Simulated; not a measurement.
In PBEsol in a plane-wave PAW code, TiPbO₃ in the cubic perovskite structure (Pm-3m) relaxes to a = 3.919 Å. Pb has 12 nearest neighbours from 2.77 Å (cuboctahedral); Ti has 6 nearest neighbours from 1.96 Å (octahedral). Against the elements it lies at -2.32 eV/atom, with no fitted shifts.

The Kohn–Sham gap is 1.57 eV (smallest direct gap 1.57 eV). The valence maximum lies at X and the conduction minimum at Γ. HSE06 on the same cell gives 2.70 eV. Gap from PBEsol with spin–orbit coupling: 1.53 eV. The hole mass is 0.22, 0.74, 0.74 mₑ (principal values).

An equation-of-state fit gives a bulk modulus of 190 GPa. The relaxed-ion elastic constants in GPa are C11 = 318, C12 = 127, C44 = 101. The elastic constants imply a Debye temperature near 498 K. Perturbation theory gives ε∞ = 8.60. Born charges are Pb +3.90, Ti +7.21, O -3.70 e.

Measured, for comparison: a (Å) 3.930 [0 K or low temperature; 0 K; as given in D. I. Bilc, R. Orlando, R. Shaltaf et al., Physical Review B (2008), arXiv:0805.0753] against 3.919. The calculation is for a static lattice.

This is a known high-temperature phase of the composition, computed here at zero pressure and temperature. Symmetry was held in the PBEsol relaxation; its stability against distortions is not shown here. No spin polarisation was allowed. The references are the lowest solids computed at this level, not always the standard phases (solids in place of the gases). Scalar-relativistic: spin–orbit coupling is off unless named, which matters more the heavier the elements.

Potentials: the later of the program's two PAW sets.
